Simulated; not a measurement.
Rock-salt SnTe (cubic form, which distorts at low temperature) was calculated with revPBE (plane waves, PAW).

Numerical settings: plane-wave cutoff 520 eV, 10×10×10 k mesh, Fermi–Dirac smearing 0.01 eV, scalar-relativistic PAW data made under PBE.

Cell (relaxed at this level):

```yaml
crystal:
  lattice:
    - [0.00000, 3.23159, 3.23159]
    - [3.23159, 0.00000, 3.23159]
    - [3.23159, 3.23159, 0.00000]
  atoms:
    - { symbol: Sn, position: [0.00000, 0.00000, 0.00000] }
    - { symbol: Te, position: [0.50000, 0.50000, 0.50000] }
```

Question: What does this level give for the bulk modulus B0, band gap, direct gap at Γ and pressure derivative B′ of the bulk modulus?

Answer: 
bulk modulus B0: 37.3 GPa
band gap: 0.14 eV
direct gap at Γ: 5.16 eV
pressure derivative B′ of the bulk modulus: 4.1

Measured, for comparison: band gap 0.3 eV (4 K, zero-point motion not removed, bulk gap, ARPES or transport; rounded; as tabulated in Ando (2013), arXiv:1304.5693); bulk modulus 37.8 GPa (temperature not stated, no zero-point or thermal correction; as tabulated in Toher et al. (2017), arXiv:1611.05714). Computed (rounded) less measured: bulk modulus -1 %.

Note: symmetry holds this phase in the static calculation, where it need not be a minimum.

Spin–orbit coupling is not included; it can close the smallest gap of 0.14 eV.

The computed numbers hold no vibrational or temperature effects.

The program is a first-principles code.
